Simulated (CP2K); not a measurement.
**C3H3N (acrylonitrile) at BLYP-D3(BJ)/DZVP-MOLOPT-SR-GTH (core potential)**

We compute a single-point energy of C3H3N (acrylonitrile). 

The results are computed with CP2K 2026.2.

2 further runs of the same task are left out: 2 that didn't finish.

**What is known from experiment.**

Vinyl cyanide (C₃H₃N), free molecule: rotational constants, level spacings and dipole moment

Q: What are the rotational constants of the ground vibrational state?
A: For the main isotopologue in the gas, rotational spectroscopy gives A = 49850.69655 ± 0.00043 MHz, B = 4971.212565 ± 0.000037 MHz and C = 4513.828516 ± 0.000039 MHz, quoted from earlier work [1]. These constants include zero-point motion, whose effect is far larger than the stated uncertainties. A calculated equilibrium geometry therefore needs a vibrational correction before the comparison means anything at this precision.

Q: How do the constants change when the molecule vibrates?
A: Coupled fits to laboratory spectra, largely broadband and taken at room temperature, show shifts in both directions [1]. In the ν₁₀ state all three constants fall, to A = 49550.03 ± 0.63, B = 4965.6692 ± 0.0098 and C = 4509.6228 ± 0.0013 MHz [1]. In the combination state ν₁₁ + ν₁₅ they rise, to 49890.72 ± 0.61, 4992.6723 ± 0.0070 and 4531.6029 ± 0.0013 MHz [1]. The largest changes are in A, which is 51864.336 ± 0.036 MHz in 2ν₁₅ but 47990.329 ± 0.047 MHz in 3ν₁₁ [1]. The ν₁₄ state lies between these two, at 50344.872 ± 0.021 MHz [1].

Q: Which vibrational energies are known from the same spectra?
A: Perturbations in the rotational spectrum fix the spacings between interacting levels very closely. The ν₁₁ + ν₁₅ level lies 2.391494 ± 0.000005 cm⁻¹ above ν₁₀, and 2ν₁₁ + ν₁₅ lies 6.44502 ± 0.00003 cm⁻¹ above ν₁₀ + ν₁₁ [1]. Above 2ν₁₅, ν₁₄ follows at 18.31812 ± 0.00002 cm⁻¹ and 3ν₁₁ at 23.16415 ± 0.00003 cm⁻¹ [1]. These are differences between anharmonic levels, not fundamental frequencies. Harmonic calculations can easily err by more than the smaller gaps, and may even reverse the order of the levels.

Q: What is the dipole moment?
A: The larger component, μₐ, is 3.815 ± 0.012 D from earlier laboratory work [2]. The smaller one, μ_b, is less settled: laboratory determinations quoted from 1985 and 2011 gave 0.894 ± 0.068 D and 0.687 ± 0.008 D [2]. Relative intensities of a-type and b-type lines from the cold interstellar cloud TMC-1 give 0.80 ± 0.03 D, with μₐ held at the laboratory value [2].

Q: Which value of μ_b suits a comparison best?
A: The astronomical study finds that the previously derived μ_b cannot reproduce its b-type intensities [2]. Its own result lies between the 1985 and 2011 values, and differs from the 2011 one by more than the combined uncertainties. Until the disagreement is resolved, a calculated μ_b is better set against the range of these three values than against the one with the smallest stated error.

Sources

[1] "Laboratory Characterization and Astrophysical Detection of Vibrationally Excited States of Vinyl Cyanide in Orion-KL" (2014, arXiv:1407.4363)
[2] "CN and CCH derivatives of ethylene and ethane: Confirmation of the detection of CH$_3$CH$_2$CCH in TMC-1" (2024, arXiv:2404.07585)

The runs below aren't set against these values.

### 1 The molecule

C3H3N: 7 atoms, total charge 0, spin state singlet. As SMILES, `C=CC#N`. One bond was lengthened or shortened from a relaxed shape.

Bond lengths: C1–C2 1.728 Å, C2–C3 1.423 Å, C3–N4 1.152 Å, C1–H5 1.083 Å, C1–H6 1.083 Å, C2–H7 1.085 Å. Angles: C1–C2–C3 122.7°, C2–C3–N4 178.9°, C1–C2–H7 121.5°, C3–C2–H7 115.8°, C2–C1–H5 121.6°, C2–C1–H6 120.6°, H5–C1–H6 117.9°.

### 2 The energy at BLYP-D3(BJ)/DZVP-MOLOPT-SR-GTH (core potential)

The input, molecule.xyz:

```xyz
7

C     -0.814541     1.046829    -0.542533
C      0.371580     0.105220     0.289410
C      0.413320    -1.315880     0.218830
N      0.465120    -2.465750     0.175380
H     -1.578331     0.583969    -1.155273
H     -0.814201     2.126689    -0.464483
H      1.135950     0.570750     0.902750
```

The input, qs.inp:

```
&GLOBAL
 PROJECT qs
 RUN_TYPE ENERGY
 PRINT_LEVEL MEDIUM
&END GLOBAL

&FORCE_EVAL
 METHOD Quickstep
 &DFT
  BASIS_SET_FILE_NAME BASIS_MOLOPT
  POTENTIAL_FILE_NAME GTH_POTENTIALS
  &QS
   METHOD GPW
   EPS_DEFAULT 1.0E-10
  &END QS
  &MGRID
   CUTOFF 400
   REL_CUTOFF 50
   NGRIDS 4
  &END MGRID
  &POISSON
   PERIODIC NONE
   POISSON_SOLVER MULTIPOLE
  &END POISSON
  &SCF
   SCF_GUESS ATOMIC
   EPS_SCF 1.0E-06
   MAX_SCF 40
   &OT
    MINIMIZER CG
    PRECONDITIONER FULL_SINGLE_INVERSE
   &END OT
   &OUTER_SCF
    EPS_SCF 1.0E-06
    MAX_SCF 10
   &END OUTER_SCF
  &END SCF
  &XC
   &XC_FUNCTIONAL BLYP
   &END XC_FUNCTIONAL
   &VDW_POTENTIAL
    POTENTIAL_TYPE PAIR_POTENTIAL
    &PAIR_POTENTIAL
     TYPE DFTD3(BJ)
     PARAMETER_FILE_NAME dftd3.dat
     REFERENCE_FUNCTIONAL BLYP
     R_CUTOFF 15
    &END PAIR_POTENTIAL
   &END VDW_POTENTIAL
  &END XC
  &PRINT
   &MOMENTS
    PERIODIC F
    REFERENCE COM
    MAX_MOMENT 1
   &END MOMENTS
   &MO_CUBES
    NLUMO 3
    NHOMO -1
    WRITE_CUBE F
   &END MO_CUBES
   &HIRSHFELD OFF
   &END HIRSHFELD
  &END PRINT
 &END DFT
 &SUBSYS
  &CELL
   ABC 9.7 11.6 9.1
   PERIODIC NONE
  &END CELL
  &TOPOLOGY
   COORD_FILE_NAME molecule.xyz
   COORD_FILE_FORMAT XYZ
   &CENTER_COORDINATES
   &END CENTER_COORDINATES
  &END TOPOLOGY
  &KIND C
   BASIS_SET DZVP-MOLOPT-SR-GTH-q4
   POTENTIAL GTH-BLYP-q4
  &END KIND
  &KIND N
   BASIS_SET DZVP-MOLOPT-SR-GTH-q5
   POTENTIAL GTH-BLYP-q5
  &END KIND
  &KIND H
   BASIS_SET DZVP-MOLOPT-SR-GTH-q1
   POTENTIAL GTH-BLYP-q1
  &END KIND
 &END SUBSYS
&END FORCE_EVAL
```

Launch:

```sh
$ OMP_NUM_THREADS=1 cp2k.psmp -i qs.inp -o qs.out
```

What it wrote:

```text
CP2K| version string:                                       CP2K version 2026.2
[...]
 GLOBAL| Method name                                                        CP2K
[...]
 GLOBAL| Run type                                                         ENERGY
[...]
 DFT| Spin restricted Kohn-Sham (RKS) calculation                            RKS
 DFT| Multiplicity                                                             1
[...]
 DFT| Charge                                                                   0
[...]
 FUNCTIONAL| BECKE88:
 FUNCTIONAL| LYP:
[...]
 QS| Method:                                                                 GPW
[...]
 QS| Density cutoff [a.u.]:                                                200.0
[...]
 QS| Relative density cutoff [a.u.]:                                        25.0
[...]
                             - Atoms:                                          7
[...]
                             - Spherical basis functions:                     67
[...]
 Number of electrons:                                                         20
[...]
     1 OT CG       0.80E-01    0.8     0.18033084       -26.5244365432 -2.65E+01
[...]
    37 OT CG       0.13E+00    0.8     0.00000076       -28.5885249575 -8.28E-11
  *** SCF run converged in    37 steps ***
[...]
  Overlap energy of the core charge distribution:               0.00000844877549
  Self energy of the core charge distribution:                -69.21579343638236
  Core Hamiltonian energy:                                     20.67841580621261
  Hartree energy:                                              28.41457659690769
  Exchange-correlation energy:                                 -8.45721971201469
  Dispersion energy:                                           -0.00851266095163
  Total energy:                                               -28.58852495745289
[...]
                     Mulliken Population Analysis
 #  Atom  Element  Kind  Atomic population                           Net charge
       1     C        1          4.009000                             -0.009000
       2     C        1          4.070139                             -0.070139
       3     C        1          3.689193                              0.310807
       4     N        2          5.412694                             -0.412694
       5     H        3          0.941304                              0.058696
       6     H        3          0.943632                              0.056368
       7     H        3          0.934039                              0.065961
 # Total charge                             20.000000                 -0.000000
[...]
  Dipole moment [Debye]
    X= -0.6468928E+00 Y=  0.3921938E+01 Z= -0.2079649E+00  Total=      3.9803668
[...]
 HOMO - LUMO gap [eV] :    2.470727
 ENERGY| Total FORCE_EVAL ( QS ) energy [hartree]            -28.588524957452886
[...]
```

Run time: 48 s. Hardware: 1 thread of Arm Neoverse V2, shared host; peak memory 0.86 GiB.

### 3 Summary of results

At BLYP-D3(BJ)/DZVP-MOLOPT-SR-GTH (core potential):

| quantity | value |
| --- | --- |
| total energy | -28.58852 Eh |
| dipole moment | 3.98 D |
| HOMO energy | -6.17 eV |
| LUMO energy | -3.70 eV |
| HOMO–LUMO gap | 2.47 eV |
| dispersion energy | -22.35 kJ/mol |
